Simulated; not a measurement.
hcp Sc, treated with LDA (plane waves, PAW).

Run with plane-wave cutoff 520 eV, 24×24×12 k mesh (along the axes of the cell as run), Fermi–Dirac smearing of 0.026 eV (set automatically), scalar-relativistic PAW data made under PBE.

Computed at the level's own relaxed cell.

Elastic tensor (GPa, Voigt notation, ions relaxed):

```
  113.7    40.6    33.6     0.0     0.0     0.0
   40.6   113.7    33.6     0.0     0.0     0.0
   33.6    33.6   111.7     0.0     0.0     0.0
    0.0     0.0     0.0    34.3     0.0     0.0
    0.0     0.0     0.0     0.0    34.3     0.0
    0.0     0.0     0.0     0.0     0.0    36.6
```

Q: Work out the Voigt, Reuss and Hill averages of the bulk and shear moduli, Young's modulus and Poisson's ratio from the printed constants.

A: K_V = [C11 + C22 + C33 + 2(C12 + C13 + C23)]/9 = [339.1 + 2 × 107.8]/9 = 61.6 GPa. G_V = [339.1 − 107.8 + 3 × 105.2]/15 = 36.5 GPa. From the compliances S = C⁻¹, K_R = 61.6 and G_R = 36.3 GPa. Hill means: K = 61.6, G = 36.4 GPa. E = 9KG/(3K + G) = 91 GPa, ν = (3K − 2G)/(6K + 2G) = 0.25, K/G = 1.69.

Measured, for comparison: elastic constant C11 99 GPa, elastic constant C44 28 GPa, elastic constant C33 107 GPa (temperature not stated, not corrected to a static lattice; as tabulated in Mehl and Papaconstantopoulos (1996), arXiv:mtrl-th/9602003). Computed less measured: elastic constant C11 +15 %, elastic constant C44 +22 %, elastic constant C33 a few per cent higher. A static lattice is as a rule a little smaller and stiffer than an uncorrected measurement, which can account for part of this in the elastic constant C33.

Computed values are for the static lattice.
